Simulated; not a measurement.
CsPbBr3 (cubic perovskite): measured values beside static-lattice DFT from the program (plane waves, PAW), each functional on its own relaxed cell.

Basis and source of the measured values:
- a, V: high temperature; as given in Roberto L. Moreira, Anderson Dias, Journal of Physics and Chemistry of Solids (2007), arXiv:cond-mat/0703451

```json
[
 {"quantity": "a (Å)", "measured": "(withheld)", "HSE06": "5.971", "LDA": "5.764", "PBE": "5.999", "PBEsol": "5.866", "r²SCAN": "5.934"},
 {"quantity": "V (Å³/atom)", "measured": "(withheld)", "HSE06": "42.57", "LDA": "38.29", "PBE": "43.17", "PBEsol": "40.38", "r²SCAN": "41.79"}
]
```

**Question.** Fill in the missing entries.

**Answer.** 
- a (Å), measured: 5.874
- V (Å³/atom), measured: 40.53

Where the basis is not the static lattice, differences also hold thermal and zero-point effects, which the calculations leave out.

Not the usual ambient phase: CsPbBr3, cubic perovskite. All cells were relaxed under the symmetry of their starts (and spin orders); stability against distortions was not tested throughout. Spin–orbit coupling is left out wherever it is not named.

Potentials: the later of the program's two PAW sets.

The program is a plane-wave DFT code.
